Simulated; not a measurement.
A calculation on zinc-blende ZnSe returned lattice constant a 5.695 Å, bulk modulus 63.1 GPa, cohesive energy 2.66 eV/atom.

For reference: lattice constant a 5.668 Å (measured, room temperature, not corrected to a static lattice; as tabulated in Albrecht et al. (1997), arXiv:cond-mat/9706128); bulk modulus 62.4 GPa (measured, temperature not stated, no zero-point or thermal correction, our sources range from 62.4 to 69.3; as tabulated in Toher et al. (2017), arXiv:1611.05714); cohesive energy 2.67 eV/atom (measured, zero-point energy (9/8 kB θD) added and atomic spin-orbit splittings removed, spin-orbit-averaged atoms; as tabulated in Albrecht et al. (1997), arXiv:cond-mat/9706128).

Task: Which level of theory produced these numbers?
A) PBE0
B) BLYP
C) PBE-D4
D) PBE-D3(BJ)

Result: A, PBE0

The others give: BLYP 5.844 Å, 48.4 GPa, 2.12 eV/atom; PBE-D4 5.659 Å, 63.2 GPa, 2.89 eV/atom; PBE-D3(BJ) 5.655 Å, 63.3 GPa, 2.90 eV/atom.

Unless a cell is named, each level is at its own relaxed cell (BLYP 24.94, PBE-D3(BJ) 22.60, PBE-D4 22.65, PBE0 23.09 Å³/atom).

The program's density-functional and Hartree–Fock values are scalar-relativistic unless marked +SOC, with PAW data made under PBE.
